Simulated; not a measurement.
Problem. InSb (zinc blende, F-43m) is relaxed with the unnamed program at the PBE level (PAW). What lattice parameters of the conventional cell result?

Solution. a = 6.635 Å.

Problem. Is it a metal or does it have a gap at this level?

Solution. No gap at this level.

Measured, for comparison: gap (eV) 0.26 [E0, Γ; static lattice; as given in arXiv:2302.06325] against 0.00 (no spin–orbit coupling); a (Å) 6.468 [static lattice; 0 K; as given in Daniel Mejia-Rodriguez, S. B. Trickey, Physical review. B. (2018), arXiv:1807.09216] against 6.635. The calculation is for a static lattice.

The PBE relaxation kept the symmetry of its start. Spin–orbit coupling is left out wherever it is not named.

Potentials: the earlier of the program's two PAW sets.
